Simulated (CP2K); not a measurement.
# HNO (nitroxyl) at PBE/DZVP-MOLOPT-SR-GTH (core potential)

What is the energy change on altering one bond length of HNO (nitroxyl) at PBE/DZVP-MOLOPT-SR-GTH (core potential)? 

The calculation is run with CP2K 2026.2.

1 further run of the same task is left out (set aside as unsound or not needed).

**Measured values to compare with.**

NIST CCCBDB quotes, for the gas: dipole moment 1.67 D.

The results are compared with them further down.

### 1 The system as given

The species is HNO (3 atoms), meant as a singlet with charge 0. As SMILES, `N=O`. The coordinates come from a PBE0-D4/def2-TZVP relaxation.

Bond lengths: N1–O2 1.190 Å, N1–H3 1.063 Å. Angles: O2–N1–H3 108.9°.

### 2 A single-point energy at PBE/DZVP-MOLOPT-SR-GTH (core potential)

Contents of molecule.xyz:

```xyz
3

N     -0.283700     0.312790    -0.117160
O      0.755300     0.397200     0.456500
H     -0.471600    -0.709980    -0.339350
```

Contents of gas.inp:

```
&GLOBAL
  PROJECT_NAME gas
  RUN_TYPE ENERGY
  PRINT_LEVEL MEDIUM
&END

&FORCE_EVAL
  METHOD QS
  &DFT
    BASIS_SET_FILE_NAME BASIS_MOLOPT
    POTENTIAL_FILE_NAME GTH_POTENTIALS
    &QS
      METHOD GPW
      EPS_DEFAULT 1.0E-10
    &END
    ! plane-wave cutoff in Ry
    &MGRID
      CUTOFF 400
      REL_CUTOFF 50
      NGRIDS 4
    &END
    ! no periodic images
    &POISSON
      PERIODIC NONE
      POISSON_SOLVER WAVELET
    &END
    &SCF
      SCF_GUESS ATOMIC
      EPS_SCF 1.0E-06
      MAX_SCF 30
      &OT
        MINIMIZER DIIS
        PRECONDITIONER FULL_ALL
      &END
      &OUTER_SCF
        EPS_SCF 1.0E-06
        MAX_SCF 8
      &END
    &END
    ! exchange and correlation
    &XC
      &XC_FUNCTIONAL PBE
      &END
    &END
    ! extra output
    &PRINT
      &MOMENTS
        PERIODIC F
        REFERENCE COM
        MAX_MOMENT 1
      &END
      &MO_CUBES
        NLUMO 1
        NHOMO -1
        WRITE_CUBE F
      &END
      &HIRSHFELD OFF
      &END
    &END
  &END
  ! atoms, cell and kinds
  &SUBSYS
    ! vacuum box
    &CELL
      ABC 11.2 11.2 11.2
      PERIODIC NONE
    &END
    &TOPOLOGY
      COORD_FILE_NAME molecule.xyz
      COORD_FILE_FORMAT XYZ
      &CENTER_COORDINATES
      &END
    &END
    &KIND N
      BASIS_SET DZVP-MOLOPT-SR-GTH-q5
      POTENTIAL GTH-PBE-q5
    &END
    &KIND O
      BASIS_SET DZVP-MOLOPT-SR-GTH-q6
      POTENTIAL GTH-PBE-q6
    &END
    &KIND H
      BASIS_SET DZVP-MOLOPT-SR-GTH-q1
      POTENTIAL GTH-PBE-q1
    &END
  &END
&END
```

Command:

```bash
$ OMP_NUM_THREADS=1 cp2k.psmp gas.inp > gas.out
```

The log of the run:

```text
CP2K| version string:                                       CP2K version 2026.2
[...]
 GLOBAL| Method name                                                        CP2K
[...]
 GLOBAL| Run type                                                         ENERGY
[...]
 DFT| Spin restricted Kohn-Sham (RKS) calculation                            RKS
 DFT| Multiplicity                                                             1
[...]
 DFT| Charge                                                                   0
[...]
 FUNCTIONAL| PBE:
 QS| Method:                                                                 GPW
[...]
 QS| Density cutoff [a.u.]:                                                200.0
[...]
 QS| Relative density cutoff [a.u.]:                                        25.0
[...]
                             - Atoms:                                          3
[...]
                             - Spherical basis functions:                     31
[...]
 Number of electrons:                                                         12
[...]
     1 OT DIIS     0.15E+00    2.7     0.44761879       -25.1234939862 -2.51E+01
[...]
     4 OT DIIS     0.15E+00    2.3     0.00000017       -26.4564871208 -9.49E-12
  *** SCF run converged in     4 steps ***
[...]
  Overlap energy of the core charge distribution:               0.00000004374921
  Self energy of the core charge distribution:                -67.78729987761366
  Core Hamiltonian energy:                                     19.44377904246866
  Hartree energy:                                              28.17291978559686
  Exchange-correlation energy:                                 -6.28588611501319
  Total energy:                                               -26.45648712081213
[...]
                     Mulliken Population Analysis
 #  Atom  Element  Kind  Atomic population                           Net charge
       1     N        1          5.093826                             -0.093826
       2     O        2          6.019682                             -0.019682
       3     H        3          0.886492                              0.113508
 # Total charge                             12.000000                  0.000000
[...]
  Dipole moment [Debye]
    X= -0.5335116E+00 Y= -0.1498208E+01 Z= -0.4655757E+00  Total=      1.6571126
[...]
 HOMO - LUMO gap [eV] :    1.163954
 ENERGY| Total FORCE_EVAL ( QS ) energy [hartree]            -26.456487120812128
[...]
```

It took 79 s on 1 thread of Arm Neoverse V1, shared host; peak memory 0.91 GiB.

### 3 The distorted shape, same level

Contents of mol.inp:

```
&GLOBAL
    PROJECT_NAME mol
    RUN_TYPE ENERGY
    PRINT_LEVEL MEDIUM
&END GLOBAL
&FORCE_EVAL
    METHOD Quickstep
    &DFT
        BASIS_SET_FILE_NAME BASIS_MOLOPT
        POTENTIAL_FILE_NAME GTH_POTENTIALS
        CHARGE 0
        MULTIPLICITY 1
        &QS
            METHOD GPW
            EPS_DEFAULT 1.0E-10
        &END QS
        &MGRID
            CUTOFF 400
            REL_CUTOFF 50
            NGRIDS 4
        &END MGRID
        &POISSON
            PERIODIC NONE
            POISSON_SOLVER WAVELET
        &END POISSON
        &SCF
            SCF_GUESS ATOMIC
            EPS_SCF 1.0E-06
            MAX_SCF 30
            &OT ON
                MINIMIZER DIIS
                PRECONDITIONER FULL_ALL
            &END OT
            &OUTER_SCF
                EPS_SCF 1.0E-06
                MAX_SCF 5
            &END OUTER_SCF
        &END SCF
        &XC
            &XC_FUNCTIONAL PBE
            &END XC_FUNCTIONAL
        &END XC
        &PRINT
            &MOMENTS
                PERIODIC F
                REFERENCE COM
                MAX_MOMENT 1
            &END MOMENTS
            &MO_CUBES
                NLUMO 5
                NHOMO -1
                WRITE_CUBE F
            &END MO_CUBES
            &HIRSHFELD OFF
            &END HIRSHFELD
        &END PRINT
    &END DFT
    &SUBSYS
        &CELL
            ABC [angstrom] 11.4 11.4 11.4
            PERIODIC NONE
        &END CELL
        &COORD
            N     -0.227324     0.619652    -0.050496
            O      0.811676     0.704062     0.523164
            H     -0.471600    -0.709980    -0.339350
        &END COORD
        &TOPOLOGY
            &CENTER_COORDINATES
            &END CENTER_COORDINATES
        &END TOPOLOGY
        &KIND N
            BASIS_SET DZVP-MOLOPT-SR-GTH-q5
            POTENTIAL GTH-PBE-q5
        &END KIND
        &KIND O
            BASIS_SET DZVP-MOLOPT-SR-GTH-q6
            POTENTIAL GTH-PBE-q6
        &END KIND
        &KIND H
            BASIS_SET DZVP-MOLOPT-SR-GTH-q1
            POTENTIAL GTH-PBE-q1
        &END KIND
    &END SUBSYS
&END FORCE_EVAL
```

Command:

```bash
$ OMP_NUM_THREADS=1 cp2k.psmp -i mol.inp -o mol.out
```

The log of the run:

```text
CP2K| version string:                                       CP2K version 2026.2
[...]
 GLOBAL| Method name                                                        CP2K
[...]
 GLOBAL| Run type                                                         ENERGY
[...]
 DFT| Spin restricted Kohn-Sham (RKS) calculation                            RKS
 DFT| Multiplicity                                                             1
[...]
 DFT| Charge                                                                   0
[...]
 FUNCTIONAL| PBE:
 QS| Method:                                                                 GPW
[...]
 QS| Density cutoff [a.u.]:                                                200.0
[...]
 QS| Relative density cutoff [a.u.]:                                        25.0
[...]
                             - Atoms:                                          3
[...]
                             - Spherical basis functions:                     31
[...]
 Number of electrons:                                                         12
[...]
     1 OT DIIS     0.15E+00    3.1     0.40823598       -24.9705668799 -2.50E+01
[...]
     6 OT DIIS     0.15E+00    2.7     0.00000028       -26.4328370601 -2.68E-11
  *** SCF run converged in     6 steps ***
[...]
  Overlap energy of the core charge distribution:               0.00000002601191
  Self energy of the core charge distribution:                -67.78729987761366
  Core Hamiltonian energy:                                     19.15398505286501
  Hartree energy:                                              28.38962623438385
  Exchange-correlation energy:                                 -6.18914849573415
  Total energy:                                               -26.43283706008703
[...]
                     Mulliken Population Analysis
 #  Atom  Element  Kind  Atomic population                           Net charge
       1     N        1          5.198512                             -0.198512
       2     O        2          5.958816                              0.041184
       3     H        3          0.842672                              0.157328
 # Total charge                             12.000000                  0.000000
[...]
  Dipole moment [Debye]
    X= -0.2569120E+00 Y= -0.1039801E+01 Z= -0.2618313E+00  Total=      1.1026080
[...]
 HOMO - LUMO gap [eV] :    1.291849
 ENERGY| Total FORCE_EVAL ( QS ) energy [hartree]            -26.432837060087031
[...]
```

Run time: 99 s. Hardware: 1 thread of Arm Neoverse V1, shared host; peak memory 1 GiB.

### 4 Results

Level: PBE/DZVP-MOLOPT-SR-GTH (core potential).

```
                                                         quantity         value
                                        first shape: total energy  -26.45649 Eh
                                       first shape: dipole moment        1.66 D
                                         first shape: HOMO energy      -5.23 eV
                                         first shape: LUMO energy      -4.07 eV
                                       first shape: HOMO–LUMO gap       1.16 eV
                                    distorted shape: total energy  -26.43284 Eh
                                   distorted shape: dipole moment        1.10 D
                                     distorted shape: HOMO energy      -5.48 eV
                                     distorted shape: LUMO energy      -4.19 eV
                                   distorted shape: HOMO–LUMO gap       1.29 eV
energy change with the N1–H3 bond stretched from 1.063 to 1.382 Å      0.644 eV
```

With the N1–H3 bond stretched from 1.063 to 1.382 Å the energy rises by 0.64 eV (14.8 kcal/mol). The first shape isn't relaxed at this level, so the change isn't measured from a minimum. The measured dipole moment is 1.67 D (NIST CCCBDB); the computed value is 0.01 D (0.8 %) too low.
